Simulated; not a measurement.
Property card for Sr

Sr:
```xyz
1
Lattice="0.0000 2.9597 2.9597 2.9597 0.0000 2.9597 2.9597 2.9597 0.0000" Properties=species:S:1:pos:R:3 pbc="T T T"
Sr     0.0000     0.0000     0.0000
```

Space group Fm-3m (No. 225), fcc (Cu type); conventional cell a = b = c = 5.919 Å, α = β = γ = 90.00°.

Method: PBEsol in a plane-wave PAW code. The cell and atoms are relaxed at this level. Other levels are named where they apply.

### Cell and energy

- Volume per atom: 51.85 Å³
- Density: 2.81 g/cm³

### Electronic structure

Electronic character: metallic (no gap)
Density of states at the Fermi level: 0.62 states/eV per atom (mean over ±0.08 eV)

Measured values beside these (the calculation is for a static lattice, so differences also hold thermal and zero-point effects unless the basis says static lattice):

| quantity | measured | PBEsol | basis and source |
|---|---|---|---|
| a (Å) | 6.045 | 5.919 | static lattice; 0 K; as given in Gábor I. Csonka, John P. Perdew, Adrienn Ruzsinszky et al., Physical Review B (2009), arXiv:0903.4037 |

The PBEsol relaxation kept the symmetry of its start. Spin–orbit coupling is left out wherever it is not named.

Potentials: the later of the program's two PAW sets.
